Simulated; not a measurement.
# Al₂H (doublet): one geometry, many settings

Aim: run Al₂H (doublet) at one geometry under a spread of methods and options, and see what each costs and gives.

Program: an electronic-structure code, Gaussian basis. Level of theory: the settings change from run to run. These are calculated values, not measurements.

22 further runs of the same task are left out: 10 that didn't finish, 12 set aside as unsound or not needed.

## Step 1: The geometry

The geometry is a PBE0/def2-TZVP stationary point (not a proven minimum).

3 atoms, charge 0, spin multiplicity 2.

Atoms are counted from 1 here; the program's logs count them from 0.

Bond lengths: Al1–Al2 2.677 Å, Al1–H3 1.619 Å. Angles: Al2–Al1–H3 180.0°.

## Step 2: MRCISD+Q(relaxed)(7,5)/6-31G

in.yaml reads:

```yaml
crystal:
  periodic: [false, false, false]
  atoms:
    - {symbol: Al, position_ang: [0.000000, 0.000000, 0.352569]}
    - {symbol: Al, position_ang: [0.000000, 0.000000, -2.324369]}
    - {symbol: H, position_ang: [0.000000, 0.000000, 1.971799]}
basis:
  gaussian: {orbitals: 6-31G}
magnetization: {spin_polarized: false, initial_magnetization: 1}
correlation: {method: fic_mrcisd_q_relaxed, electrons: valence, active_space: {window: {electrons: 7, orbitals: 5}}}
```

Launch:

```sh
$ dft run in.yaml --threads 1 --pin off --events-out ev --progress --plain --max-ram 2393MiB
```

What it wrote:

```text
Functional definition: HF
  name "HF"
  cite "Fock, Z. Phys. 61, 126 (1930) doi:10.1007/BF01340294"
  parent pbe
  exchange = exact_x
  correlation = 0
308 factors; integrals over basis functions are off by at most 1.4e-4 eV
mean field evaluation 1: about -13177.8599 eV, gradient 6.4e0 eV
mean field evaluation 2: about -13177.8625 eV, gradient 6.4e0 eV
mean field evaluation 4: about -13178.2821 eV, gradient 8.0e-1 eV
mean field evaluation 8: about -13178.3048 eV, gradient 2.5e-2 eV
mean field evaluation 16: about -13178.3041 eV, gradient 1.2e-1 eV
mean field evaluation 32: about -13178.3006 eV, gradient 3.7e-1 eV
mean field -13178.30482022 eV, -484.2937695671 hartree, gradient 2.0e-6 eV, S^2 0.750000; 4 other end points of the search recorded, 0 dependent functions left out
reference -13178.30482022 eV, -484.2937695671 hartree; 14, 13 occupied and 14, 15 virtual orbitals, 308 factors
state -13178.75281241 eV, -484.3102329766 hartree
contracted CI cycle   1: correlation 0.00000000 eV, 0.0000000000 hartree, residual 6.04e0 eV
contracted CI cycle   2: correlation -1.54034838 eV, -0.0566067590 hartree, residual 2.07e0 eV
contracted CI cycle   3: correlation -1.66507484 eV, -0.0611903716 hartree, residual 1.06e0 eV
contracted CI cycle   4: correlation -1.69651241 eV, -0.0623456813 hartree, residual 4.84e-1 eV
contracted CI cycle   5: correlation -1.70420095 eV, -0.0626282298 hartree, residual 2.17e-1 eV
contracted CI cycle   6: correlation -1.70614479 eV, -0.0626996647 hartree, residual 1.31e-1 eV
contracted CI cycle   7: correlation -1.70673415 eV, -0.0627213232 hartree, residual 6.97e-2 eV
contracted CI cycle   8: correlation -1.70690031 eV, -0.0627274294 hartree, residual 3.62e-2 eV
contracted CI cycle   9: correlation -1.70694986 eV, -0.0627292503 hartree, residual 1.72e-2 eV
contracted CI cycle  10: correlation -1.70696081 eV, -0.0627296526 hartree, residual 9.36e-3 eV
contracted CI cycle  11: correlation -1.70696342 eV, -0.0627297487 hartree, residual 4.73e-3 eV
contracted CI cycle  12: correlation -1.70696418 eV, -0.0627297767 hartree, residual 2.25e-3 eV
contracted CI cycle  13: correlation -1.70696437 eV, -0.0627297835 hartree, residual 1.07e-3 eV
state -13178.75281241 eV, -484.3102329766 hartree; corrected -13180.63100872 eV, -484.3792554180 hartree
state -13178.67133304 eV, -484.3072386651 hartree
contracted CI cycle   1: correlation 0.00000000 eV, 0.0000000000 hartree, residual 6.88e0 eV
contracted CI cycle   2: correlation -1.67059627 eV, -0.0613932807 hartree, residual 1.45e0 eV
contracted CI cycle   3: correlation -1.76257163 eV, -0.0647733125 hartree, residual 5.45e-1 eV
contracted CI cycle   4: correlation -1.77386280 eV, -0.0651882556 hartree, residual 2.31e-1 eV
contracted CI cycle   5: correlation -1.77618007 eV, -0.0652734136 hartree, residual 9.29e-2 eV
contracted CI cycle   6: correlation -1.77653161 eV, -0.0652863325 hartree, residual 3.95e-2 eV
contracted CI cycle   7: correlation -1.77659148 eV, -0.0652885327 hartree, residual 1.43e-2 eV
contracted CI cycle   8: correlation -1.77660010 eV, -0.0652888495 hartree, residual 5.43e-3 eV
contracted CI cycle   9: correlation -1.77660148 eV, -0.0652889000 hartree, residual 2.23e-3 eV
contracted CI cycle  10: correlation -1.77660169 eV, -0.0652889079 hartree, residual 1.02e-3 eV
contracted CI cycle  11: correlation -1.77660174 eV, -0.0652889096 hartree, residual 4.42e-4 eV
state -13178.67133304 eV, -484.3072386651 hartree; corrected -13180.60892534 eV, -484.3784438685 hartree
state -13178.75281241 eV, -484.3102329766 hartree; corrected -13180.63100872 eV, -484.3792554180 hartree
Total energy: -13180.63100872 eV, -484.3792554180 hartree
```

Wall time 1.5 s (1 thread of Intel Xeon Platinum 8375C at 2.90GHz, shared host).

From the report: 22 determinants; active occupations 2.00, 2.00, 1.97, 1.00, 0.03.

## Step 3: MRCISD+Q(relaxed)(5,6)/6-31G

in.yaml, as its differences from that of step 2:

```diff
@@ -9,2 +9,3 @@
 magnetization: {spin_polarized: false, initial_magnetization: 1}
-correlation: {method: fic_mrcisd_q_relaxed, electrons: valence, active_space: {window: {electrons: 7, orbitals: 5}}}
+hamiltonian: {pseudopotentials: {relativity: scalar}}
+correlation: {method: fic_mrcisd_q_relaxed, electrons: all, active_space: {window: {electrons: 5, orbitals: 6}}}
```

Launched as before.

What it wrote:

```text
Functional definition: HF
  name "HF"
  cite "Fock, Z. Phys. 61, 126 (1930) doi:10.1007/BF01340294"
  parent pbe
  exchange = exact_x
  correlation = 0
308 factors; integrals over basis functions are off by at most 1.4e-4 eV
mean field evaluation 1: about -13199.4442 eV, gradient 6.4e0 eV
mean field evaluation 2: about -13199.4468 eV, gradient 6.4e0 eV
mean field evaluation 4: about -13199.8664 eV, gradient 8.0e-1 eV
mean field evaluation 8: about -13199.8888 eV, gradient 2.5e-2 eV
mean field evaluation 16: about -13199.8881 eV, gradient 1.1e-1 eV
mean field -13199.88880434 eV, -485.0869663537 hartree, gradient 1.6e-6 eV, S^2 0.750000; 2 other end points of the search recorded, 0 dependent functions left out
reference -13199.88880434 eV, -485.0869663537 hartree; 14, 13 occupied and 14, 15 virtual orbitals, 308 factors
state -13200.96005587 eV, -485.1263341211 hartree
contracted CI cycle   1: correlation -0.00000000 eV, -0.0000000000 hartree, residual 8.34e0 eV
contracted CI cycle   2: correlation -1.22810122 eV, -0.0451318873 hartree, residual 2.38e0 eV
contracted CI cycle   3: correlation -1.32386443 eV, -0.0486511206 hartree, residual 7.14e-1 eV
contracted CI cycle   4: correlation -1.33633756 eV, -0.0491094994 hartree, residual 3.15e-1 eV
contracted CI cycle   5: correlation -1.33944545 eV, -0.0492237124 hartree, residual 1.64e-1 eV
contracted CI cycle   6: correlation -1.34030363 eV, -0.0492552498 hartree, residual 7.60e-2 eV
contracted CI cycle   7: correlation -1.34050142 eV, -0.0492625187 hartree, residual 4.20e-2 eV
contracted CI cycle   8: correlation -1.34055933 eV, -0.0492646469 hartree, residual 2.02e-2 eV
contracted CI cycle   9: correlation -1.34057276 eV, -0.0492651404 hartree, residual 1.00e-2 eV
contracted CI cycle  10: correlation -1.34057595 eV, -0.0492652574 hartree, residual 4.37e-3 eV
contracted CI cycle  11: correlation -1.34057641 eV, -0.0492652744 hartree, residual 1.47e-3 eV
state -13200.96005587 eV, -485.1263341211 hartree; corrected -13202.37157967 eV, -485.1782066639 hartree
Total energy: -13202.37157967 eV, -485.1782066639 hartree
Relativity: scalar
```

Wall time 2.8 s (1 thread of Intel Xeon Platinum 8375C at 2.90GHz, shared host).

From the report: 74 determinants; active occupations 1.97, 1.90, 0.99, 0.05, 0.05, 0.05.

## Step 4: MP2 on ROHF/6-31G

in.yaml, as its differences from that of step 3:

```diff
@@ -9,3 +9,3 @@
 magnetization: {spin_polarized: false, initial_magnetization: 1}
-hamiltonian: {pseudopotentials: {relativity: scalar}}
-correlation: {method: fic_mrcisd_q_relaxed, electrons: all, active_space: {window: {electrons: 5, orbitals: 6}}}
+correlation: {method: mp2, electrons: all}
+accuracy: high
```

Launched as before.

What it wrote:

```text
Functional definition: HF
  name "HF"
  cite "Fock, Z. Phys. 61, 126 (1930) doi:10.1007/BF01340294"
  parent pbe
  exchange = exact_x
  correlation = 0
565 factors; integrals over basis functions are off by at most 3.8e-9 eV
mean field evaluation 1: about -13177.8593 eV, gradient 6.4e0 eV
mean field evaluation 2: about -13177.8623 eV, gradient 6.4e0 eV
mean field evaluation 4: about -13178.2822 eV, gradient 8.0e-1 eV
mean field evaluation 8: about -13178.3049 eV, gradient 2.5e-2 eV
mean field evaluation 16: about -13178.1716 eV, gradient 2.5e0 eV
mean field evaluation 32: about -13178.1317 eV, gradient 1.8e0 eV
mean field -13178.30486596 eV, -484.2937712483 hartree, gradient 2.1e-8 eV, S^2 0.750000; 4 other end points of the search recorded, 0 dependent functions left out
mean field evaluation 64: about -13178.3406 eV, gradient 1.2e-1 eV
reference -13178.30486596 eV, -484.2937712483 hartree; 14, 13 occupied and 14, 15 virtual orbitals, 565 factors
second order -1.66136639 eV of doubles, -0.01004559 eV of singles
Total energy: -13179.97627794 eV, -484.3551945055 hartree
```

Wall time 0.84 s (1 thread of Intel Xeon Platinum 8375C at 2.90GHz, shared host).

## Step 5: BCCD/6-31G

in.yaml, as its differences from that of step 4:

```diff
@@ -8,4 +8,4 @@
   gaussian: {orbitals: 6-31G}
-magnetization: {spin_polarized: false, initial_magnetization: 1}
-correlation: {method: mp2, electrons: all}
-accuracy: high
+magnetization: {spin_polarized: true, initial_magnetization: 1}
+hamiltonian: {xc: {name: PBE0}}
+correlation: {method: bccd, electrons: all}
```

The command is unchanged.

What it wrote:

```text
Functional definition: PBE0
  name "PBE0"
  cite "Adamo & Barone, J. Chem. Phys. 110, 6158 (1999) doi:10.1063/1.478522"
  cite "Perdew, Burke & Ernzerhof, Phys. Rev. Lett. 77, 3865 (1996) doi:10.1103/PhysRevLett.77.3865"
  parent pbe
  parameter a = 0.25
  parameter kappa = 0.804
  parameter beta = 0.06672455060314922
  exchange = (1 - a)*pbe_x(kappa = kappa, mu = beta*pi^2/3) + a*exact_x
  correlation = pbe_c(beta = beta)
308 factors; integrals over basis functions are off by at most 1.4e-4 eV
mean field evaluation 1: about -13199.9762 eV, gradient 4.7e0 eV
mean field evaluation 2: about -13199.9905 eV, gradient 4.6e0 eV
mean field evaluation 4: about -13200.2263 eV, gradient 1.1e0 eV
mean field evaluation 8: about -13200.2462 eV, gradient 2.3e-2 eV
mean field evaluation 16: about -13200.2462 eV, gradient 5.5e-5 eV
mean field evaluation 32: about -13200.1446 eV, gradient 7.9e-1 eV
mean field -13200.24621483 eV, -485.1001009469 hartree, gradient 1.4e-6 eV, S^2 0.752815; 4 other end points of the search recorded, 0 dependent functions left out
reference -13178.14031630 eV, -484.2877241597 hartree; 14, 13 occupied and 14, 15 virtual orbitals, 308 factors
second order -1.77295480 eV of doubles, -0.14454252 eV of singles
cycle   1  -2.30452466 eV  change   -3.9e-1 eV  update   7.6e-2
cycle   2  -2.53116474 eV  change   -2.3e-1 eV  update   3.3e-2
cycle   3  -2.54537256 eV  change   -1.4e-2 eV  update   9.3e-3
cycle   4  -2.54904636 eV  change   -3.7e-3 eV  update   4.0e-3
cycle   5  -2.54997563 eV  change   -9.3e-4 eV  update   1.9e-3
cycle   6  -2.54939750 eV  change    5.8e-4 eV  update   7.7e-4
cycle   7  -2.54947644 eV  change   -7.9e-5 eV  update   3.3e-4
cycle   8  -2.54957893 eV  change   -1.0e-4 eV  update   1.3e-4
cycle   9  -2.54951605 eV  change    6.3e-5 eV  update   5.5e-5
cycle  10  -2.54952094 eV  change   -4.9e-6 eV  update   2.9e-5
Total energy: -13180.68983724 eV, -484.3814173260 hartree
```

Wall time 3.1 s (1 thread of Intel Xeon Platinum 8375C at 2.90GHz, shared host).

From the report: ⟨S²⟩ of the determinant 0.753 (pure doublet: 0.75); correlation -2.5495 eV; largest double amplitude 0.08.

## Step 6: MRCISD+Q(3,7)/6-31G

in.yaml reads:

```yaml
crystal:
  periodic: [false, false, false]
  atoms:
    - {symbol: Al, position_ang: [0.000000, 0.000000, 0.352569]}
    - {symbol: Al, position_ang: [0.000000, 0.000000, -2.324369]}
    - {symbol: H, position_ang: [0.000000, 0.000000, 1.971799]}
basis:
  gaussian: {orbitals: 6-31G, point_charges: [{charge: -0.50, position_ang: [4.855, -0.528, 0.821]}]}
magnetization: {spin_polarized: false, initial_magnetization: 1}
hamiltonian: {pseudopotentials: {relativity: scalar}}
correlation: {method: fic_mrcisd_q, electrons: outside_noble_gas, active_space: {window: {electrons: 3, orbitals: 7}, states: [{multiplicity: 2, weights: [1, 1, 1]}, {multiplicity: 4, weights: [1]}]}}
```

Same command.

What it wrote:

```text
Functional definition: HF
  name "HF"
  cite "Fock, Z. Phys. 61, 126 (1930) doi:10.1007/BF01340294"
  parent pbe
  exchange = exact_x
  correlation = 0
539 factors; integrals over basis functions are off by at most 1.4e-7 eV
mean field evaluation 1: about -13199.5865 eV, gradient 6.2e0 eV
mean field evaluation 2: about -13199.5892 eV, gradient 6.2e0 eV
mean field evaluation 4: about -13199.9870 eV, gradient 7.1e-1 eV
mean field evaluation 8: about -13200.0035 eV, gradient 1.1e-1 eV
mean field evaluation 16: about -13199.9543 eV, gradient 3.8e-1 eV
mean field evaluation 32: about -13199.1673 eV, gradient 3.6e0 eV
mean field -13200.00453185 eV, -485.0912192609 hartree, gradient 3.6e-6 eV, S^2 0.750000; 6 other end points of the search recorded, 0 dependent functions left out
reference -13200.00453185 eV, -485.0912192609 hartree; 14, 13 occupied and 14, 15 virtual orbitals, 539 factors
state -13200.65758929 eV, -485.1152186795 hartree
state -13200.55801150 eV, -485.1115592630 hartree
state -13198.87750305 eV, -485.0498017165 hartree
contracted CI cycle   1: correlation 0.00000000 eV, 0.0000000000 hartree, residual 6.57e0 eV
contracted CI cycle   2: correlation -1.44419778 eV, -0.0530732896 hartree, residual 1.46e0 eV
contracted CI cycle   3: correlation -1.52597314 eV, -0.0560784784 hartree, residual 5.11e-1 eV
contracted CI cycle   4: correlation -1.53502910 eV, -0.0564112791 hartree, residual 1.85e-1 eV
contracted CI cycle   5: correlation -1.53623281 eV, -0.0564555146 hartree, residual 7.19e-2 eV
contracted CI cycle   6: correlation -1.53641999 eV, -0.0564623933 hartree, residual 2.45e-2 eV
contracted CI cycle   7: correlation -1.53644135 eV, -0.0564631780 hartree, residual 7.43e-3 eV
contracted CI cycle   8: correlation -1.53644323 eV, -0.0564632472 hartree, residual 2.52e-3 eV
contracted CI cycle   9: correlation -1.53644344 eV, -0.0564632549 hartree, residual 8.46e-4 eV
state -13200.65758929 eV, -485.1152186795 hartree; corrected -13202.30309001 eV, -485.1756897155 hartree
contracted CI cycle   1: correlation 0.00000000 eV, 0.0000000000 hartree, residual 6.57e0 eV
contracted CI cycle   2: correlation -1.44445666 eV, -0.0530828030 hartree, residual 1.46e0 eV
contracted CI cycle   3: correlation -1.52673427 eV, -0.0561064496 hartree, residual 5.14e-1 eV
contracted CI cycle   4: correlation -1.53588773 eV, -0.0564428329 hartree, residual 1.86e-1 eV
contracted CI cycle   5: correlation -1.53711121 eV, -0.0564877951 hartree, residual 7.24e-2 eV
contracted CI cycle   6: correlation -1.53730160 eV, -0.0564947916 hartree, residual 2.46e-2 eV
contracted CI cycle   7: correlation -1.53732326 eV, -0.0564955877 hartree, residual 7.49e-3 eV
contracted CI cycle   8: correlation -1.53732518 eV, -0.0564956582 hartree, residual 2.54e-3 eV
contracted CI cycle   9: correlation -1.53732539 eV, -0.0564956662 hartree, residual 8.58e-4 eV
state -13200.55801150 eV, -485.1115592630 hartree; corrected -13202.20468702 eV, -485.1720734724 hartree
contracted CI cycle   1: correlation 0.00000000 eV, 0.0000000000 hartree, residual 6.57e0 eV
contracted CI cycle   2: correlation -1.55352079 eV, -0.0570908360 hartree, residual 1.55e0 eV
contracted CI cycle   3: correlation -1.66672518 eV, -0.0612510206 hartree, residual 5.71e-1 eV
contracted CI cycle   4: correlation -1.68156486 eV, -0.0617963687 hartree, residual 2.11e-1 eV
contracted CI cycle   5: correlation -1.68389507 eV, -0.0618820023 hartree, residual 8.82e-2 eV
contracted CI cycle   6: correlation -1.68423291 eV, -0.0618944178 hartree, residual 3.11e-2 eV
contracted CI cycle   7: correlation -1.68427139 eV, -0.0618958318 hartree, residual 1.00e-2 eV
contracted CI cycle   8: correlation -1.68427585 eV, -0.0618959957 hartree, residual 3.34e-3 eV
contracted CI cycle   9: correlation -1.68427634 eV, -0.0618960138 hartree, residual 1.22e-3 eV
contracted CI cycle  10: correlation -1.68427640 eV, -0.0618960160 hartree, residual 4.31e-4 eV
state -13198.87750305 eV, -485.0498017165 hartree; corrected -13200.73573574 eV, -485.1180905085 hartree
state -13199.70055588 eV, -485.0800483500 hartree
contracted CI cycle   1: correlation 0.00000000 eV, 0.0000000000 hartree, residual 6.58e0 eV
contracted CI cycle   2: correlation -1.55966674 eV, -0.0573166955 hartree, residual 1.55e0 eV
contracted CI cycle   3: correlation -1.67206894 eV, -0.0614474004 hartree, residual 5.43e-1 eV
contracted CI cycle   4: correlation -1.68477372 eV, -0.0619142924 hartree, residual 1.81e-1 eV
contracted CI cycle   5: correlation -1.68642286 eV, -0.0619748971 hartree, residual 7.58e-2 eV
contracted CI cycle   6: correlation -1.68668149 eV, -0.0619844015 hartree, residual 2.64e-2 eV
contracted CI cycle   7: correlation -1.68671084 eV, -0.0619854800 hartree, residual 8.89e-3 eV
contracted CI cycle   8: correlation -1.68671430 eV, -0.0619856072 hartree, residual 3.36e-3 eV
contracted CI cycle   9: correlation -1.68671479 eV, -0.0619856251 hartree, residual 1.27e-3 eV
state -13199.70055588 eV, -485.0800483500 hartree; corrected -13201.55943742 eV, -485.1483609867 hartree
state -13200.64157450 eV, -485.1146301467 hartree
state -13200.54172444 eV, -485.1109607245 hartree
state -13198.88961834 eV, -485.0502469451 hartree
contracted CI cycle   1: correlation 0.00000000 eV, 0.0000000000 hartree, residual 6.60e0 eV
contracted CI cycle   2: correlation -1.45644152 eV, -0.0535232388 hartree, residual 1.46e0 eV
contracted CI cycle   3: correlation -1.53940738 eV, -0.0565721778 hartree, residual 5.28e-1 eV
contracted CI cycle   4: correlation -1.54888023 eV, -0.0569202986 hartree, residual 1.97e-1 eV
contracted CI cycle   5: correlation -1.55019368 eV, -0.0569685668 hartree, residual 7.51e-2 eV
contracted CI cycle   6: correlation -1.55039734 eV, -0.0569760514 hartree, residual 2.49e-2 eV
contracted CI cycle   7: correlation -1.55041890 eV, -0.0569768436 hartree, residual 7.61e-3 eV
contracted CI cycle   8: correlation -1.55042084 eV, -0.0569769148 hartree, residual 2.40e-3 eV
contracted CI cycle   9: correlation -1.55042104 eV, -0.0569769224 hartree, residual 8.39e-4 eV
state -13200.64157450 eV, -485.1146301467 hartree; corrected -13202.30277596 eV, -485.1756781745 hartree
contracted CI cycle   1: correlation 0.00000000 eV, 0.0000000000 hartree, residual 6.60e0 eV
contracted CI cycle   2: correlation -1.45743449 eV, -0.0535597296 hartree, residual 1.46e0 eV
contracted CI cycle   3: correlation -1.54075381 eV, -0.0566216581 hartree, residual 5.29e-1 eV
contracted CI cycle   4: correlation -1.55029515 eV, -0.0569722959 hartree, residual 1.97e-1 eV
contracted CI cycle   5: correlation -1.55161481 eV, -0.0570207927 hartree, residual 7.50e-2 eV
contracted CI cycle   6: correlation -1.55181839 eV, -0.0570282739 hartree, residual 2.48e-2 eV
contracted CI cycle   7: correlation -1.55183998 eV, -0.0570290673 hartree, residual 7.61e-3 eV
contracted CI cycle   8: correlation -1.55184192 eV, -0.0570291388 hartree, residual 2.42e-3 eV
contracted CI cycle   9: correlation -1.55184213 eV, -0.0570291465 hartree, residual 8.51e-4 eV
state -13200.54172444 eV, -485.1109607245 hartree; corrected -13202.20468991 eV, -485.1720735784 hartree
contracted CI cycle   1: correlation 0.00000000 eV, 0.0000000000 hartree, residual 6.56e0 eV
contracted CI cycle   2: correlation -1.55110068 eV, -0.0570018988 hartree, residual 1.54e0 eV
contracted CI cycle   3: correlation -1.66204597 eV, -0.0610790627 hartree, residual 5.50e-1 eV
contracted CI cycle   4: correlation -1.67584768 eV, -0.0615862661 hartree, residual 2.11e-1 eV
contracted CI cycle   5: correlation -1.67790497 eV, -0.0616618703 hartree, residual 9.48e-2 eV
contracted CI cycle   6: correlation -1.67825173 eV, -0.0616746134 hartree, residual 3.57e-2 eV
contracted CI cycle   7: correlation -1.67830090 eV, -0.0616764207 hartree, residual 1.16e-2 eV
contracted CI cycle   8: correlation -1.67830599 eV, -0.0616766076 hartree, residual 3.87e-3 eV
contracted CI cycle   9: correlation -1.67830656 eV, -0.0616766285 hartree, residual 1.27e-3 eV
contracted CI cycle  10: correlation -1.67830662 eV, -0.0616766308 hartree, residual 3.78e-4 eV
state -13198.88961834 eV, -485.0502469451 hartree; corrected -13200.73903562 eV, -485.1182117769 hartree
state -13199.70629400 eV, -485.0802592222 hartree
contracted CI cycle   1: correlation 0.00000000 eV, 0.0000000000 hartree, residual 6.58e0 eV
contracted CI cycle   2: correlation -1.56186864 eV, -0.0573976139 hartree, residual 1.52e0 eV
contracted CI cycle   3: correlation -1.66967540 eV, -0.0613594391 hartree, residual 5.28e-1 eV
contracted CI cycle   4: correlation -1.68123948 eV, -0.0617844114 hartree, residual 1.93e-1 eV
contracted CI cycle   5: correlation -1.68294892 eV, -0.0618472321 hartree, residual 8.54e-2 eV
contracted CI cycle   6: correlation -1.68324573 eV, -0.0618581396 hartree, residual 3.35e-2 eV
contracted CI cycle   7: correlation -1.68328863 eV, -0.0618597163 hartree, residual 1.11e-2 eV
contracted CI cycle   8: correlation -1.68329343 eV, -0.0618598927 hartree, residual 3.84e-3 eV
contracted CI cycle   9: correlation -1.68329401 eV, -0.0618599141 hartree, residual 1.41e-3 eV
contracted CI cycle  10: correlation -1.68329409 eV, -0.0618599169 hartree, residual 4.64e-4 eV
state -13199.70629400 eV, -485.0802592222 hartree; corrected -13201.55892595 eV, -485.1483421906 hartree
state -13200.64157450 eV, -485.1146301467 hartree; corrected -13202.30277596 eV, -485.1756781745 hartree
state -13200.54172444 eV, -485.1109607245 hartree; corrected -13202.20468991 eV, -485.1720735784 hartree
state -13198.88961834 eV, -485.0502469451 hartree; corrected -13200.73903562 eV, -485.1182117769 hartree
state -13199.70629400 eV, -485.0802592222 hartree; corrected -13201.55892595 eV, -485.1483421906 hartree
WARN: the results are in doubt because another end's mean lies 0.004 eV lower, and its corrected mean 0.001 eV higher
Total energy: -13201.70135686 eV, -485.1535764301 hartree
Relativity: scalar
In doubt: another end's mean lies 0.004 eV lower, and its corrected mean 0.001 eV higher
```

It took 11 s on 1 thread of Intel Xeon Platinum 8375C at 2.90GHz, shared host.

From the report: 147 determinants; active occupations (of the averaged states) 1.44, 0.83, 0.60, 0.06, 0.04, 0.03, 0.00. The program marks this result as in doubt; its last lines say why.

(Part 1 of 2 ends here.)
